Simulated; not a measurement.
**CHMg (doublet): one geometry, many settings at distance Mg2–H3 = 1.553 Å**

What do other methods and options give for CHMg (doublet) at this geometry, and how long do they take?

The runs use an electronic-structure code, Gaussian basis; the settings change from run to run.

18 further runs of the same task are left out: 5 for a known fault of the program, 10 that didn't finish, 3 set aside as unsound or not needed. Runs told in other sessions of the task aren't counted.

## 1. The geometry

The geometry derives from a PBE0/def2-TZVP stationary point (not a proven minimum). One bond is set to the value named and the two fragments are kept rigid.

3 atoms, charge 0, spin multiplicity 2.

Atoms are counted from 1 here; the program's logs count them from 0.

Bond lengths: C1–Mg2 2.097 Å, Mg2–H3 1.553 Å. Angles: C1–Mg2–H3 180.0°.

## 2. BCCD(T) on ROHF/6-31G

File in.yaml:

```yaml
crystal:
  periodic: [false, false, false]
  atoms:
    - {symbol: C, position_ang: [0.000000, 0.000000, 1.915614]}
    - {symbol: Mg, position_ang: [0.000000, 0.000000, -0.181307]}
    - {symbol: H, position_ang: [0.000000, 0.000000, -1.734307]}
basis:
  gaussian: {orbitals: 6-31G}
magnetization: {spin_polarized: false, initial_magnetization: 1}
correlation: {method: bccd_t, electrons: valence}
```

Run with:

```
dft run in.yaml --threads 1 --pin off --events-out ev --progress --plain --max-ram 2393MiB
```

Log:

```text
Functional definition: HF
  name "HF"
  cite "Fock, Z. Phys. 61, 126 (1930) doi:10.1007/BF01340294"
  parent pbe
  exchange = exact_x
  correlation = 0
291 factors; integrals over basis functions are off by at most 9.6e-5 eV
mean field evaluation 1: about -6470.3042 eV, gradient 8.3e0 eV
mean field evaluation 2: about -6470.3246 eV, gradient 8.4e0 eV
mean field evaluation 4: about -6470.9841 eV, gradient 1.2e0 eV
mean field evaluation 8: about -6471.0069 eV, gradient 8.0e-4 eV
mean field evaluation 16: about -6470.9815 eV, gradient 1.4e-1 eV
mean field evaluation 32: about -6469.2464 eV, gradient 9.3e-5 eV
mean field evaluation 64: about -6470.0983 eV, gradient 2.0e0 eV
mean field evaluation 96: about -6470.2588 eV, gradient 1.2e-1 eV
mean field evaluation 128: about -6469.2464 eV, gradient 4.4e-4 eV
mean field evaluation 160: about -6471.0068 eV, gradient 1.3e-1 eV
mean field evaluation 192: about -6470.2585 eV, gradient 3.5e-2 eV
mean field evaluation 224: about -6470.2587 eV, gradient 1.4e-1 eV
mean field evaluation 256: about -6464.3160 eV, gradient 8.7e-4 eV
mean field evaluation 288: about -6469.2464 eV, gradient 5.4e-3 eV
mean field evaluation 320: about -6453.9504 eV, gradient 4.5e1 eV
mean field evaluation 352: about -6464.5296 eV, gradient 5.9e-3 eV
mean field evaluation 384: about -6464.1744 eV, gradient 1.7e1 eV
mean field evaluation 416: about -6471.0067 eV, gradient 1.3e-1 eV
mean field evaluation 448: about -6469.2464 eV, gradient 5.3e-2 eV
mean field evaluation 480: about -6470.2585 eV, gradient 4.7e-2 eV
mean field -6471.00688457 eV, -237.8051168019 hartree, gradient 1.7e-6 eV, S^2 0.750000; 13 other end points of the search recorded, 0 dependent functions left out
mean field evaluation 512: about -6471.0180 eV, gradient 5.3e-1 eV
mean field evaluation 544: about -6471.0261 eV, gradient 9.3e-6 eV
mean field evaluation 576: about -6471.6096 eV, gradient 5.0e-2 eV
determinant -6471.00688457 eV, -237.8051168019 hartree, with singles and doubles -6473.44008576 eV, -237.8945352966 hartree
determinant -6470.25856171 eV, -237.7776164441 hartree, with singles and doubles -6472.75485501 eV, -237.8693535308 hartree
determinant -6469.24642012 eV, -237.7404209268 hartree, with singles and doubles -6471.86437867 eV, -237.8366291290 hartree
determinant -6464.52963579 eV, -237.5670822997 hartree, with singles and doubles -6467.15275079 eV, -237.6634799978 hartree
unrestricted determinant -6471.78436665 eV, -237.8336887416 hartree, S^2 1.6595
2 core orbitals not correlated: weight in the atoms' cores, before any rotation towards them, 1.000 or more for the frozen orbitals, at most 0.000 for the correlated occupied ones
reference -6471.00688457 eV, -237.8051168019 hartree; 8, 7 occupied and 14, 15 virtual orbitals, 291 factors
second order -1.72646358 eV of doubles, -0.00824103 eV of singles
cycle   1  -2.43087793 eV  change    2.3e-3 eV  update   7.6e-3
cycle   2  -2.42974658 eV  change    1.1e-3 eV  update   3.6e-3
cycle   3  -2.43032684 eV  change   -5.8e-4 eV  update   3.0e-3
cycle   4  -2.43139461 eV  change   -1.1e-3 eV  update   2.0e-3
cycle   5  -2.43372283 eV  change   -2.3e-3 eV  update   1.2e-3
cycle   6  -2.43465768 eV  change   -9.3e-4 eV  update   5.3e-4
cycle   7  -2.43501216 eV  change   -3.5e-4 eV  update   2.2e-4
cycle   8  -2.43503904 eV  change   -2.7e-5 eV  update   8.5e-5
cycle   9  -2.43500148 eV  change    3.8e-5 eV  update   4.4e-5
cycle  10  -2.43498140 eV  change    2.0e-5 eV  update   2.4e-5
cycle  11  -2.43497735 eV  change    4.0e-6 eV  update   1.1e-5
perturbative correction -0.06001145 eV, -0.0022053801 hartree
Total energy: -6473.50187337 eV, -237.8968059492 hartree
```

Run time: 1.5 s. Hardware: 1 thread of Arm Neoverse V1, shared host.

From the report: correlation -2.4950 eV; largest double amplitude 0.08.

## 3. NEVPT2(17,9)/6-31G

in.yaml: that of step 2 with these lines changed.

```diff
@@ -9,2 +9,3 @@
 magnetization: {spin_polarized: false, initial_magnetization: 1}
-correlation: {method: bccd_t, electrons: valence}
+correlation: {method: sc_nevpt2, electrons: all, active_space: {window: {electrons: 17, orbitals: 9}}}
+scf: {lower_state_search: light}
```

Launched as before.

Log:

```text
Functional definition: HF
  name "HF"
  cite "Fock, Z. Phys. 61, 126 (1930) doi:10.1007/BF01340294"
  parent pbe
  exchange = exact_x
  correlation = 0
291 factors; integrals over basis functions are off by at most 9.6e-5 eV
mean field evaluation 1: about -6470.3042 eV, gradient 8.3e0 eV
mean field evaluation 2: about -6470.3246 eV, gradient 8.4e0 eV
mean field evaluation 4: about -6470.9841 eV, gradient 1.2e0 eV
mean field evaluation 8: about -6471.0069 eV, gradient 8.0e-4 eV
mean field evaluation 16: about -6470.2585 eV, gradient 1.3e-1 eV
mean field evaluation 32: about -6462.9268 eV, gradient 1.0e1 eV
mean field evaluation 64: about -6464.8556 eV, gradient 2.3e0 eV
mean field evaluation 96: about -6470.2586 eV, gradient 7.3e-6 eV
mean field -6471.00688457 eV, -237.8051168019 hartree, gradient 1.7e-6 eV, S^2 0.750000; 13 other end points of the search recorded, 0 dependent functions left out
reference -6471.00688457 eV, -237.8051168019 hartree; 10, 9 occupied and 14, 15 virtual orbitals, 291 factors
state -6471.00688457 eV, -237.8051168019 hartree
state -6471.00688457 eV, -237.8051168019 hartree; corrected -6472.08569056 eV, -237.8447621909 hartree
WARN: 8 active orbitals are nearly empty or full. The corrections depend on them more than the energy does, and are more stable in an active space without them
Total energy: -6472.08569056 eV, -237.8447621909 hartree
```

It took 0.99 s on 1 thread of Arm Neoverse V1, shared host.

From the report: 2 determinants; active occupations 2.00, 2.00, 2.00, 2.00, 2.00, 2.00, 2.00, 2.00, 1.00. The report marks this result as in doubt.

## 4. NEVPT2(1,2)/def2-mTZVP

File in.yaml:

```yaml
crystal:
  periodic: [false, false, false]
  atoms:
    - {symbol: C, position_ang: [0.000000, 0.000000, 1.915614]}
    - {symbol: Mg, position_ang: [0.000000, 0.000000, -0.181307]}
    - {symbol: H, position_ang: [0.000000, 0.000000, -1.734307]}
basis:
  gaussian: {orbitals: def2-mTZVP}
magnetization: {spin_polarized: false, initial_magnetization: 1}
correlation: {method: sc_nevpt2, electrons: all, active_space: {window: {electrons: 1, orbitals: 2}}}
scf: {lower_state_search: light}
```

Launched as before.

Log:

```text
Functional definition: HF
  name "HF"
  cite "Fock, Z. Phys. 61, 126 (1930) doi:10.1007/BF01340294"
  parent pbe
  exchange = exact_x
  correlation = 0
356 factors; integrals over basis functions are off by at most 3.9e-4 eV
mean field evaluation 1: about -6471.1533 eV, gradient 9.4e0 eV
mean field evaluation 2: about -6471.1699 eV, gradient 9.5e0 eV
mean field evaluation 4: about -6471.8547 eV, gradient 8.7e-1 eV
mean field evaluation 8: about -6471.8601 eV, gradient 2.7e-1 eV
mean field evaluation 16: about -6470.5305 eV, gradient 1.1e1 eV
mean field evaluation 32: about -6471.8612 eV, gradient 7.1e-3 eV
mean field evaluation 64: about -6471.8571 eV, gradient 3.9e-1 eV
mean field evaluation 96: about -6471.4955 eV, gradient 5.4e0 eV
mean field -6471.86120585 eV, -237.8365125299 hartree, gradient 8.4e-7 eV, S^2 0.750000; 9 other end points of the search recorded, 0 dependent functions left out
reference -6471.86120585 eV, -237.8365125299 hartree; 10, 9 occupied and 26, 27 virtual orbitals, 356 factors
state -6471.86120585 eV, -237.8365125299 hartree
state -6471.86120585 eV, -237.8365125299 hartree; corrected -6476.98630960 eV, -238.0248566190 hartree
WARN: 1 active orbitals are nearly empty or full. The corrections depend on them more than the energy does, and are more stable in an active space without them
Total energy: -6476.98630960 eV, -238.0248566190 hartree
```

It took 0.96 s on 1 thread of Arm Neoverse V1, shared host.

From the report: 1 determinant; active occupations 1.00, 0.00. The report marks this result as in doubt.

## 5. CCSDT(Q) on ROHF/6-31G

File in.yaml:

```yaml
crystal:
  periodic: [false, false, false]
  atoms:
    - {symbol: C, position_ang: [0.000000, 0.000000, 1.915614]}
    - {symbol: Mg, position_ang: [0.000000, 0.000000, -0.181307]}
    - {symbol: H, position_ang: [0.000000, 0.000000, -1.734307]}
basis:
  gaussian: {orbitals: 6-31G}
magnetization: {spin_polarized: false, initial_magnetization: 1}
correlation: {method: ccsdt_q, electrons: valence}
```

The command is unchanged.

Log:

```text
Functional definition: HF
  name "HF"
  cite "Fock, Z. Phys. 61, 126 (1930) doi:10.1007/BF01340294"
  parent pbe
  exchange = exact_x
  correlation = 0
503 factors; integrals over basis functions are off by at most 1.6e-7 eV
mean field evaluation 1: about -6470.3041 eV, gradient 8.3e0 eV
mean field evaluation 2: about -6470.3248 eV, gradient 8.4e0 eV
mean field evaluation 4: about -6470.9843 eV, gradient 1.2e0 eV
mean field evaluation 8: about -6471.0071 eV, gradient 8.0e-4 eV
mean field evaluation 16: about -6470.9814 eV, gradient 1.4e-1 eV
mean field evaluation 32: about -6469.2466 eV, gradient 9.3e-5 eV
mean field evaluation 64: about -6470.0994 eV, gradient 1.9e0 eV
mean field evaluation 96: about -6470.2590 eV, gradient 1.2e-1 eV
mean field evaluation 128: about -6469.2466 eV, gradient 4.4e-4 eV
mean field evaluation 160: about -6471.0070 eV, gradient 1.3e-1 eV
mean field evaluation 192: about -6470.2587 eV, gradient 3.5e-2 eV
mean field evaluation 224: about -6470.2589 eV, gradient 1.4e-1 eV
mean field evaluation 256: about -6464.3162 eV, gradient 8.7e-4 eV
mean field evaluation 288: about -6469.2466 eV, gradient 5.4e-3 eV
mean field evaluation 320: about -6453.9502 eV, gradient 4.5e1 eV
mean field evaluation 352: about -6464.5298 eV, gradient 5.9e-3 eV
mean field evaluation 384: about -6464.1746 eV, gradient 1.7e1 eV
mean field evaluation 416: about -6471.0069 eV, gradient 1.3e-1 eV
mean field evaluation 448: about -6469.2466 eV, gradient 5.3e-2 eV
mean field evaluation 480: about -6470.2587 eV, gradient 4.7e-2 eV
mean field -6471.00707297 eV, -237.8051237254 hartree, gradient 1.7e-6 eV, S^2 0.750000; 13 other end points of the search recorded, 0 dependent functions left out
mean field evaluation 512: about -6471.0182 eV, gradient 5.3e-1 eV
mean field evaluation 544: about -6471.0262 eV, gradient 9.3e-6 eV
mean field evaluation 576: about -6471.6098 eV, gradient 5.0e-2 eV
determinant -6471.00707297 eV, -237.8051237254 hartree, with singles and doubles -6473.44029369 eV, -237.8945429377 hartree
determinant -6470.25876147 eV, -237.7776237851 hartree, with singles and doubles -6472.75506668 eV, -237.8693613096 hartree
determinant -6469.24662224 eV, -237.7404283543 hartree, with singles and doubles -6471.86459063 eV, -237.8366369182 hartree
determinant -6464.52983193 eV, -237.5670895077 hartree, with singles and doubles -6467.15296312 eV, -237.6634878010 hartree
unrestricted determinant -6471.78456364 eV, -237.8336959805 hartree, S^2 1.6595
2 core orbitals not correlated: weight in the atoms' cores, before any rotation towards them, 1.000 or more for the frozen orbitals, at most 0.000 for the correlated occupied ones
reference -6471.00707297 eV, -237.8051237254 hartree; 8, 7 occupied and 14, 15 virtual orbitals, 503 factors
second order -1.72648620 eV of doubles, -0.00824097 eV of singles
cycle   1  -2.13903535 eV  change   -4.0e-1 eV  update   7.0e-2
cycle   2  -2.41343623 eV  change   -2.7e-1 eV  update   3.7e-2
cycle   3  -2.48282650 eV  change   -6.9e-2 eV  update   2.1e-2
cycle   4  -2.49565087 eV  change   -1.3e-2 eV  update   1.2e-2
cycle   5  -2.50084217 eV  change   -5.2e-3 eV  update   8.3e-3
cycle   6  -2.50785469 eV  change   -7.0e-3 eV  update   6.6e-3
cycle   7  -2.51234719 eV  change   -4.5e-3 eV  update   4.9e-3
cycle   8  -2.51737759 eV  change   -5.0e-3 eV  update   3.4e-3
cycle   9  -2.51994796 eV  change   -2.6e-3 eV  update   2.0e-3
cycle  10  -2.51959275 eV  change    3.6e-4 eV  update   1.1e-3
cycle  11  -2.51992531 eV  change   -3.3e-4 eV  update   7.4e-4
cycle  12  -2.51993758 eV  change   -1.2e-5 eV  update   4.5e-4
cycle  13  -2.52005838 eV  change   -1.2e-4 eV  update   2.8e-4
cycle  14  -2.52020791 eV  change   -1.5e-4 eV  update   1.8e-4
cycle  15  -2.52020511 eV  change    2.8e-6 eV  update   1.0e-4
cycle  16  -2.52016909 eV  change    3.6e-5 eV  update   6.5e-5
cycle  17  -2.52014308 eV  change    2.6e-5 eV  update   4.0e-5
cycle  18  -2.52012975 eV  change    1.3e-5 eV  update   2.5e-5
cycle  19  -2.52013685 eV  change   -7.1e-6 eV  update   1.8e-5
cycle  20  -2.52015188 eV  change   -1.5e-5 eV  update   1.5e-5
cycle  21  -2.52016176 eV  change   -9.9e-6 eV  update   1.1e-5
cycle  22  -2.52017149 eV  change   -9.7e-6 eV  update   8.9e-6
cycle  23  -2.52017633 eV  change   -4.8e-6 eV  update   6.8e-6
cycle  24  -2.52017921 eV  change   -2.9e-6 eV  update   5.1e-6
cycle  25  -2.52018167 eV  change   -2.5e-6 eV  update   3.5e-6
cycle  26  -2.52018418 eV  change   -2.5e-6 eV  update   2.5e-6
cycle  27  -2.52018541 eV  change   -1.2e-6 eV  update   1.7e-6
cycle  28  -2.52018591 eV  change   -5.0e-7 eV  update   1.1e-6
perturbative correction -0.00474870 eV, -0.0001745114 hartree
Total energy: -6473.53200757 eV, -237.8979133606 hartree
```

It took 10 s on 1 thread of Arm Neoverse V1, shared host.

From the report: correlation -2.5249 eV; T1 0.017; largest double amplitude 0.10.

(Part 1 of 2 ends here.)
